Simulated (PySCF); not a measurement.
**H2CO (formaldehyde) at r2SCAN/STO-3G**

Aim: the energy change on altering one bond length of H2CO (formaldehyde) at r2SCAN/STO-3G, from 2 runs. The job is set up through a Python script.

Program for the calculation: PySCF 2.14.0.

13 further runs of the same task are left out: 2 that didn't finish, 11 set aside as unsound or not needed.

**1. The structure to begin with**

H2CO: 4 atoms, total charge 0, spin state singlet. SMILES: `C=O`. The shape is that of a PBE0-D4/def2-TZVP optimisation.

Bond lengths: C1–O2 1.195 Å, C1–H3 1.109 Å, C1–H4 1.109 Å. Angles: O2–C1–H3 122.0°, O2–C1–H4 122.0°, H3–C1–H4 116.0°.

**2. A single-point energy at r2SCAN/STO-3G**

Input file job.py:

```python
from pyscf import gto, dft

mol = gto.M(
    atom='''
C     -0.005291    -0.004157    -0.006236
O      1.307690     1.028767     1.514238
H     -1.029523     1.057680    -1.493829
H     -0.272687    -2.082289    -0.014173
''',
    verbose=4,
    unit='bohr',
    basis='sto-3g',
    max_memory=1860,
)

mf = dft.RKS(mol, xc='r2scan')
mf.grids.level = 5
mf.conv_tol = 1e-10
mf.kernel()
if not mf.converged:
    mf = mf.newton().run(mf.mo_coeff, mf.mo_occ)

e_tot = mf.e_tot
print('E(%s) = %.9f' % ('R2SCAN', e_tot))
```

Launch:

```sh
OMP_NUM_THREADS=1 python job.py
```

Output:

```text
PySCF version 2.14.0

[INPUT] num. atoms = 4
[INPUT] num. electrons = 16
[INPUT] charge = 0
[INPUT] spin (= nelec alpha-beta = 2S) = 0
[INPUT] symmetry False subgroup None
[INPUT] Mole.unit = bohr
[INPUT] Symbol           X                Y                Z      unit          X                Y                Z       unit  Magmom
[INPUT]  1 C     -0.002799876623  -0.002199789666  -0.003299949087 AA   -0.005291000000  -0.004157000000  -0.006236000000 Bohr   0.0
[INPUT]  2 O      0.691999746948   0.544400051747   0.801300241509 AA    1.307690000000   1.028767000000   1.514238000000 Bohr   0.0
[INPUT]  3 H     -0.544800109718   0.559700152446  -0.790500263811 AA   -1.029523000000   1.057680000000  -1.493829000000 Bohr   0.0
[INPUT]  4 H     -0.144299746114  -1.101899885349  -0.007500028610 AA   -0.272687000000  -2.082289000000  -0.014173000000 Bohr   0.0

nuclear repulsion = 31.4580749041782
number of shells = 8
number of NR pGTOs = 36
number of NR cGTOs = 12
basis = sto-3g
ecp = {}

******** <class 'pyscf.dft.rks.RKS'> ********
method = RKS
initial guess = minao
damping factor = 0
level_shift factor = 0
DIIS = <class 'pyscf.scf.diis.CDIIS'>
diis_start_cycle = 1
diis_space = 8
diis_damp = 0
SCF conv_tol = 1e-10
SCF conv_tol_grad = None
SCF max_cycles = 50
direct_scf = True
direct_scf_tol = 1e-13
XC library pyscf.dft.libxc version 7.0.0
    S. Lehtola, C. Steigemann, M. J.T. Oliveira, and M. A.L. Marques.,  SoftwareX 7, 1–5 (2018)
XC functionals = r2scan
    J. W. Furness, A. D. Kaplan, J. Ning, J. P. Perdew, and J. Sun.,  J. Phys. Chem. Lett. 11, 8208-8215 (2020)
    J. W. Furness, A. D. Kaplan, J. Ning, J. P. Perdew, and J. Sun.,  J. Phys. Chem. Lett. 11, 9248-9248 (2020)
    J. W. Furness, A. D. Kaplan, J. Ning, J. P. Perdew, and J. Sun.,  J. Phys. Chem. Lett. 11, 8208-8215 (2020)
    J. W. Furness, A. D. Kaplan, J. Ning, J. P. Perdew, and J. Sun.,  J. Phys. Chem. Lett. 11, 9248-9248 (2020)
radial grids:
    Treutler-Ahlrichs [JCP 102, 346 (1995); DOI:10.1063/1.469408] (M4) radial grids

becke partition: Becke, JCP 88, 2547 (1988); DOI:10.1063/1.454033
pruning grids: <function nwchem_prune>
grids dens level: 5
symmetrized grids: False
atomic radii adjust function: <function treutler_atomic_radii_adjust>
small_rho_cutoff = 0
Set gradient conv threshold to 1e-05
Initial guess from minao.
tot grids = 133040
init E= -113.112492360158
  HOMO = -0.254701213544952  LUMO = -0.0304522131791115  gap/eV = 6.10213
cycle= 1 E= -112.790165119562  delta_E= 0.322  |g|= 0.602  |ddm|= 2.54
  HOMO = 0.0288095312309699  LUMO = 0.147081443215442  gap/eV = 3.21834
cycle= 2 E= -112.232000836412  delta_E= 0.558  |g|= 1.55  |ddm|= 2.36
  HOMO = -0.114368377320862  LUMO = 0.0464927038277347  gap/eV = 4.37725
cycle= 3 E= -112.908401439085  delta_E= -0.676  |g|= 0.0853  |ddm|= 1.65
  HOMO = -0.121334678494242  LUMO = 0.037703946137788  gap/eV = 4.32766
cycle= 4 E= -112.910432072966  delta_E= -0.00203  |g|= 0.0105  |ddm|= 0.0765
  HOMO = -0.122871750839606  LUMO = 0.0361703568514241  gap/eV = 4.32776
cycle= 5 E= -112.910463499432  delta_E= -3.14e-05  |g|= 0.00223  |ddm|= 0.0106
  HOMO = -0.122907106797159  LUMO = 0.0362555097065088  gap/eV = 4.33104
cycle= 6 E= -112.91046487313  delta_E= -1.37e-06  |g|= 0.000157  |ddm|= 0.00215
  HOMO = -0.122923820007068  LUMO = 0.0362462058753293  gap/eV = 4.33124
cycle= 7 E= -112.910464879988  delta_E= -6.86e-09  |g|= 1.3e-05  |ddm|= 0.000148
  HOMO = -0.122925006984115  LUMO = 0.0362456804861346  gap/eV = 4.33126
cycle= 8 E= -112.910464880036  delta_E= -4.78e-11  |g|= 5.25e-08  |ddm|= 1.36e-05
  HOMO = -0.122925033090753  LUMO = 0.0362456557822947  gap/eV = 4.33126
Extra cycle  E= -112.910464880036  delta_E= -5.68e-14  |g|= 1.1e-07  |ddm|= 1.94e-07
converged SCF energy = -112.910464880036
E(R2SCAN) = -112.910464880
```

Run time: 1.9 s. Hardware: 1 thread of Intel Xeon Platinum 8488C (Sapphire Rapids), shared host; peak memory 0.17 GiB.

**3. The distorted shape**

Input file run.py:

```python
from pyscf import gto, dft

mol = gto.M(
    atom=[
    ('C', (0.972793, -1.013613, 1.413650)),
    ('O', (1.667593, -0.467013, 2.218250)),
    ('H', (-0.544800, 0.559700, -0.790500)),
    ('H', (0.831293, -2.113313, 1.409450)),
],
    verbose=4,
    max_memory=1860,
    basis='sto-3g',
)

calc0 = dft.RKS(mol, xc='r2scan')
calc0.conv_tol = 1e-10
calc0.grids.level = 5
calc0.kernel()
if not calc0.converged:
    calc0 = calc0.newton().run(calc0.mo_coeff, calc0.mo_occ)

etot = calc0.e_tot
print('E(%s) = %.9f' % ('R2SCAN', etot))
```

Launch:

```sh
OMP_NUM_THREADS=1 python run.py
```

Output:

```text
PySCF version 2.14.0

[INPUT] num. atoms = 4
[INPUT] num. electrons = 16
[INPUT] charge = 0
[INPUT] spin (= nelec alpha-beta = 2S) = 0
[INPUT] symmetry False subgroup None
[INPUT] Mole.unit = angstrom
[INPUT] Symbol           X                Y                Z      unit          X                Y                Z       unit  Magmom
[INPUT]  1 C      0.972793000000  -1.013613000000   1.413650000000 AA    1.838312345894  -1.915450966299   2.671411335991 Bohr   0.0
[INPUT]  2 O      1.667593000000  -0.467013000000   2.218250000000 AA    3.151294057242  -0.882526666612   4.191884975816 Bohr   0.0
[INPUT]  3 H     -0.544800000000   0.559700000000  -0.790500000000 AA   -1.029522792663   1.057679711919  -1.493828501469 Bohr   0.0
[INPUT]  4 H      0.831293000000  -2.113313000000   1.409450000000 AA    1.570916099268  -3.993582785483   2.663474486268 Bohr   0.0

nuclear repulsion = 28.4705932513205
number of shells = 8
number of NR pGTOs = 36
number of NR cGTOs = 12
basis = sto-3g
ecp = {}

******** <class 'pyscf.dft.rks.RKS'> ********
method = RKS
initial guess = minao
damping factor = 0
level_shift factor = 0
DIIS = <class 'pyscf.scf.diis.CDIIS'>
diis_start_cycle = 1
diis_space = 8
diis_damp = 0
SCF conv_tol = 1e-10
SCF conv_tol_grad = None
SCF max_cycles = 50
direct_scf = True
direct_scf_tol = 1e-13
XC library pyscf.dft.libxc version 7.0.0
    S. Lehtola, C. Steigemann, M. J.T. Oliveira, and M. A.L. Marques.,  SoftwareX 7, 1–5 (2018)
XC functionals = r2scan
    J. W. Furness, A. D. Kaplan, J. Ning, J. P. Perdew, and J. Sun.,  J. Phys. Chem. Lett. 11, 8208-8215 (2020)
    J. W. Furness, A. D. Kaplan, J. Ning, J. P. Perdew, and J. Sun.,  J. Phys. Chem. Lett. 11, 9248-9248 (2020)
    J. W. Furness, A. D. Kaplan, J. Ning, J. P. Perdew, and J. Sun.,  J. Phys. Chem. Lett. 11, 8208-8215 (2020)
    J. W. Furness, A. D. Kaplan, J. Ning, J. P. Perdew, and J. Sun.,  J. Phys. Chem. Lett. 11, 9248-9248 (2020)
radial grids:
    Treutler-Ahlrichs [JCP 102, 346 (1995); DOI:10.1063/1.469408] (M4) radial grids

becke partition: Becke, JCP 88, 2547 (1988); DOI:10.1063/1.454033
pruning grids: <function nwchem_prune>
grids dens level: 5
symmetrized grids: False
atomic radii adjust function: <function treutler_atomic_radii_adjust>
small_rho_cutoff = 0
Set gradient conv threshold to 1e-05
Initial guess from minao.
tot grids = 133040
init E= -112.876941185811
  HOMO = -0.154382140149391  LUMO = -0.105149569083509  gap/eV = 1.33969
cycle= 1 E= -112.332190249353  delta_E= 0.545  |g|= 0.658  |ddm|= 2.55
  HOMO = -0.243023488718258  LUMO = -0.172694279202748  gap/eV = 1.91376
cycle= 2 E= -111.714899493027  delta_E= 0.617  |g|= 1.29  |ddm|= 3.72
  HOMO = -0.11525471602148  LUMO = -0.0317921549118644  gap/eV = 2.27113
cycle= 3 E= -112.21376943478  delta_E= -0.499  |g|= 0.208  |ddm|= 1.48
  HOMO = -0.0753103978554915  LUMO = 0.154879415502558  gap/eV = 6.26378
cycle= 4 E= -112.283983123945  delta_E= -0.0702  |g|= 0.386  |ddm|= 3.34
  HOMO = -0.0467824056495186  LUMO = 0.0218162982421481  gap/eV = 1.86667
cycle= 5 E= -112.369563857166  delta_E= -0.0856  |g|= 0.31  |ddm|= 0.525
  HOMO = -0.0364894768465494  LUMO = 0.013213834345549  gap/eV = 1.35250
cycle= 6 E= -112.413401167627  delta_E= -0.0438  |g|= 0.36  |ddm|= 0.237
  HOMO = -0.043276166822219  LUMO = 0.0369185171752143  gap/eV = 2.18221
cycle= 7 E= -112.249738070466  delta_E= 0.164  |g|= 0.267  |ddm|= 3.08
  HOMO = -0.187444781337375  LUMO = 0.0489047525733964  gap/eV = 6.43140
cycle= 8 E= -112.316037412367  delta_E= -0.0663  |g|= 0.233  |ddm|= 3.28
  HOMO = -0.0866450613530509  LUMO = -0.0132262524528937  gap/eV = 1.99783
cycle= 9 E= -112.251971589227  delta_E= 0.0641  |g|= 0.287  |ddm|= 3.27
  HOMO = -0.191271986201404  LUMO = -0.11346637688778  gap/eV = 2.11720
cycle= 10 E= -112.205573792783  delta_E= 0.0464  |g|= 0.227  |ddm|= 0.415
  HOMO = -0.191384343668804  LUMO = -0.112996210119193  gap/eV = 2.13305
[... cycles 11 to 40 left out ...]
cycle= 41 E= -112.321071244327  delta_E= 0.00671  |g|= 0.237  |ddm|= 0.0642
  HOMO = -0.213034142166585  LUMO = -0.136355635175636  gap/eV = 2.08653
cycle= 42 E= -112.201716830786  delta_E= 0.119  |g|= 0.238  |ddm|= 3.31
  HOMO = -0.232986698649185  LUMO = -0.156539943078514  gap/eV = 2.08022
cycle= 43 E= -112.199423666373  delta_E= 0.00229  |g|= 0.247  |ddm|= 0.0239
  HOMO = -0.230996074673142  LUMO = -0.154562513676949  gap/eV = 2.07986
cycle= 44 E= -112.199653677532  delta_E= -0.00023  |g|= 0.246  |ddm|= 0.0027
  HOMO = -0.235947538894077  LUMO = -0.159505186768548  gap/eV = 2.08010
cycle= 45 E= -112.19921014378  delta_E= 0.000444  |g|= 0.248  |ddm|= 0.0246
  HOMO = -0.208556293145167  LUMO = -0.131845697744747  gap/eV = 2.08740
cycle= 46 E= -112.202053540949  delta_E= -0.00284  |g|= 0.237  |ddm|= 0.0341
  HOMO = -0.133101039619106  LUMO = 0.105428354089411  gap/eV = 6.49072
cycle= 47 E= -112.315815489232  delta_E= -0.114  |g|= 0.23  |ddm|= 3.32
  HOMO = -0.123438480741432  LUMO = 0.11455096837021  gap/eV = 6.47602
cycle= 48 E= -112.313813979219  delta_E= 0.002  |g|= 0.243  |ddm|= 0.0219
  HOMO = -0.130118830698517  LUMO = 0.107693460593405  gap/eV = 6.47120
cycle= 49 E= -112.314652809664  delta_E= -0.000839  |g|= 0.241  |ddm|= 0.00853
  HOMO = -0.0972382504149852  LUMO = 0.0420080757770439  gap/eV = 3.78909
cycle= 50 E= -112.330464514388  delta_E= -0.0158  |g|= 0.238  |ddm|= 0.154
SCF not converged.
SCF energy = -112.330464514388

******** <class 'pyscf.soscf.newton_ah.SecondOrderRKS'> ********
method = SecondOrderRKS
initial guess = minao
damping factor = 0
level_shift factor = 0
DIIS = <class 'pyscf.scf.diis.CDIIS'>
diis_start_cycle = 1
diis_space = 8
diis_damp = 0
SCF conv_tol = 1e-10
SCF conv_tol_grad = None
SCF max_cycles = 50
direct_scf = True
direct_scf_tol = 1e-13
XC library pyscf.dft.libxc version 7.0.0
    S. Lehtola, C. Steigemann, M. J.T. Oliveira, and M. A.L. Marques.,  SoftwareX 7, 1–5 (2018)
XC functionals = r2scan
    J. W. Furness, A. D. Kaplan, J. Ning, J. P. Perdew, and J. Sun.,  J. Phys. Chem. Lett. 11, 8208-8215 (2020)
    J. W. Furness, A. D. Kaplan, J. Ning, J. P. Perdew, and J. Sun.,  J. Phys. Chem. Lett. 11, 9248-9248 (2020)
    J. W. Furness, A. D. Kaplan, J. Ning, J. P. Perdew, and J. Sun.,  J. Phys. Chem. Lett. 11, 8208-8215 (2020)
    J. W. Furness, A. D. Kaplan, J. Ning, J. P. Perdew, and J. Sun.,  J. Phys. Chem. Lett. 11, 9248-9248 (2020)
radial grids:
    Treutler-Ahlrichs [JCP 102, 346 (1995); DOI:10.1063/1.469408] (M4) radial grids

becke partition: Becke, JCP 88, 2547 (1988); DOI:10.1063/1.454033
pruning grids: <function nwchem_prune>
grids dens level: 5
symmetrized grids: False
atomic radii adjust function: <function treutler_atomic_radii_adjust>
small_rho_cutoff = 0
******** <class 'pyscf.dft.rks.RKS'> Newton solver flags ********
SCF tol = 1e-10
conv_tol_grad = None
max. SCF cycles = 50
direct_scf = True
direct_scf_tol = 1e-13
max_cycle_inner = 12
max_stepsize = 0.05
ah_start_tol = 1e+09
ah_level_shift = 0
ah_conv_tol = 1e-12
ah_lindep = 1e-14
ah_start_cycle = 1
ah_max_cycle = 40
ah_grad_trust_region = 2.5
kf_interval = 4
kf_trust_region = 5
canonicalization = True
Set conv_tol_grad to 1e-05
  HOMO = -0.354327109573901  LUMO = -0.284526938608399  gap/eV = 1.89936
Initial guess E= -112.330464514388  |g|= 0.23817
macro= 0  E= -112.391799264953  delta_E= -0.0613348  |g|= 0.23817  1 KF 5 JK
macro= 1  E= -112.656299492436  delta_E= -0.2645  |g|= 0.420049  3 KF 16 JK
macro= 2  E= -112.675767706381  delta_E= -0.0194682  |g|= 0.0258126  3 KF 9 JK
macro= 3  E= -112.675773167891  delta_E= -5.46151e-06  |g|= 8.97966e-05  2 KF 8 JK
macro= 4  E= -112.675773167891  delta_E= 0  |g|= 1.36873e-06  1 KF 2 JK
Canonicalize SCF orbitals
macro X = 5  E=-112.675773167891  |g|= 1.36873e-06  total 11 KF 46 JK
converged SCF energy = -112.675773167891
E(R2SCAN) = -112.675773168
```

It took 13 s on 1 thread of Intel Xeon Platinum 8488C (Sapphire Rapids), shared host; peak memory 0.22 GiB.

**4. What came out**

At r2SCAN/STO-3G:

```
                                                         quantity          value
                                        first shape: total energy  -112.91046 Eh
                                       first shape: dipole moment         1.27 D
                                         first shape: HOMO energy       -3.34 eV
                                         first shape: LUMO energy        0.99 eV
                                       first shape: HOMO–LUMO gap        4.33 eV
                                    distorted shape: total energy  -112.67577 Eh
                                   distorted shape: dipole moment         2.10 D
                                     distorted shape: HOMO energy       -2.21 eV
                                     distorted shape: LUMO energy       -1.59 eV
                                   distorted shape: HOMO–LUMO gap        0.62 eV
energy change with the C1–H3 bond stretched from 1.109 to 3.104 Å       6.386 eV
```

**Reading.** One bond (distorted shape) is far stretched, which a spin-restricted single reference describes badly; a broken-symmetry solution may lie lower. With the C1–H3 bond stretched from 1.109 to 3.104 Å the energy rises by 6.39 eV (147 kcal/mol). The first shape isn't relaxed at this level, so the change isn't measured from a minimum. A restricted reference can't describe the breaking bond well at this length. The minimal basis adds a large error of its own. Mulliken charges (distorted shape) run from -0.10 on H3 to +0.11 on H4.
